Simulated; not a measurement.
In plane-wave PAW PBEsol, AlN in the zinc blende structure (F-43m) relaxes to a = 4.377 Å. Al has 4 nearest neighbours from 1.90 Å (tetrahedral); N has 4 nearest neighbours from 1.90 Å (tetrahedral). Against the elements it lies at -1.44 eV/atom, with no fitted shifts.

The Kohn–Sham gap is 3.19 eV (indirect). The valence maximum lies at Γ and the conduction minimum at X (3 equivalent valleys). HSE06 on the same cell gives 4.55 eV. Electrons at the band edge weigh 0.32, 0.32, 0.52 mₑ (principal values).

The bulk modulus is 200 GPa. The relaxed-ion elastic constants in GPa are C11 = 286, C12 = 158, C44 = 179. The elastic constants imply a Debye temperature near 914 K. Perturbation theory gives ε∞ = 4.65. Born charges are Al +2.55, N -2.55 e.

Measured, for comparison: gap (eV) 5.34 [temperature not stated; as given in Daiki Deguchi, Kazunori Sato, Hiori Kino et al., Japanese Journal of Applied Physics (2016), arXiv:1512.06930] against 3.19; HSE06 4.55. The calculation is for a static lattice.

The PBEsol relaxation kept the symmetry of its start. The references are the lowest solids computed at this level, not always the standard phases (solids in place of the gases).

Potentials: the earlier of the program's two PAW sets. The files were generated under PBE; for other functionals the program regenerates the frozen cores, and for LDA and PBEsol the local potential too.
